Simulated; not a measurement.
A calculation on bcc Ta returned lattice constant a 3.305 Å, bulk modulus 201 GPa.

For reference: lattice constant a 3.299 Å (measured, static lattice: zero-point anharmonic expansion removed; as tabulated in Mejia-Rodriguez and Trickey (2018), arXiv:1807.09216); bulk modulus 198 GPa (measured, corrected for temperature and zero-point phonon effects, sources range from 194 to 203; as tabulated in Levämäki et al. (2014), arXiv:1402.3671).

Problem. Which level of theory produced these numbers?
(A) r²SCAN
(B) PBEsol
(C) PBEsol+SOC
(D) PBE-D3(BJ)

Solution. A, r²SCAN

The others give: PBEsol 3.281 Å, 208 GPa; PBE-D3(BJ) 3.285 Å, 206 GPa; PBEsol+SOC 3.281 Å, 207 GPa.

Unless a cell is named, each level is at its own relaxed cell (PBE-D3(BJ) 17.73, PBEsol 17.66, PBEsol+SOC 17.65, r²SCAN 18.05 Å³/atom).

The program's density-functional and Hartree–Fock values are scalar-relativistic unless marked +SOC, with PAW data made under PBE.
